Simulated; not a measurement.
Fe (bcc (W type)): measured values beside static-lattice DFT from the program (plane waves, PAW), each functional on its own relaxed cell.

Basis and source of the measured values:
- a, V: static lattice; 0 K; static lattice: zero-point anharmonic expansion removed; as given in Daniel Mejia-Rodriguez, S. B. Trickey, Physical review. B. (2018), arXiv:1807.09216
- B₀: static lattice; 0 K; corrected for temperature and zero-point phonon effects; as given in H. Levämäki, M. P. J. Punkkinen, K. Kokko et al., Physical Review B (2014), arXiv:1402.3671
- C11, C12, C44: 0 K or low temperature; 4 K; as given in Xianwei Sha, R. E. Cohen, Physical Review B (2006), arXiv:cond-mat/0612308

```
quantity     measured    LDA    PBE  PBE+D3(BJ)  PBEsol  r²SCAN  r²SCAN+D4
-----------  --------  -----  -----  ----------  ------  ------  ---------
a (Å)           2.853  2.751  2.832       2.805   2.786   2.866      2.860
V (Å³/atom)     11.61  10.41  11.35       11.03   10.81   11.78      11.69
B₀ (GPa)          174    251    192         210     224     176        180
C11 (GPa)         243    352    278         307     325     220        224
C12 (GPa)         138    197    150         165     176     150        153
C44 (GPa)         122    153    111         129     137    99.4        102
```

Errors where the measurement is reduced to the static lattice: a: LDA -3.6 %, PBE -0.7 %, PBE+D3(BJ) -1.7 %, PBEsol -2.4 %, r²SCAN 0.5 %, r²SCAN+D4 0.2 %; V: LDA -10.3 %, PBE -2.2 %, PBE+D3(BJ) -5.0 %, PBEsol -6.9 %, r²SCAN 1.4 %, r²SCAN+D4 0.7 %; B₀: LDA 44.5 %, PBE 10.5 %, PBE+D3(BJ) 20.5 %, PBEsol 29.0 %, r²SCAN 1.3 %, r²SCAN+D4 3.3 %.

Where the basis is not the static lattice, differences also hold thermal and zero-point effects, which the calculations leave out.

Spin orders computed, not proven ground states: Fe, bcc (W type) with LDA ferromagnetic; Fe, bcc (W type) with PBE ferromagnetic; Fe, bcc (W type) with PBE+D3(BJ) ferromagnetic; Fe, bcc (W type) with PBEsol ferromagnetic; Fe, bcc (W type) with r²SCAN ferromagnetic; Fe, bcc (W type) with r²SCAN+D4 ferromagnetic. All cells were relaxed under the symmetry of their starts (and spin orders); stability against distortions was not tested throughout.

Potentials: the later of the program's two PAW sets.

The program is a plane-wave DFT code.
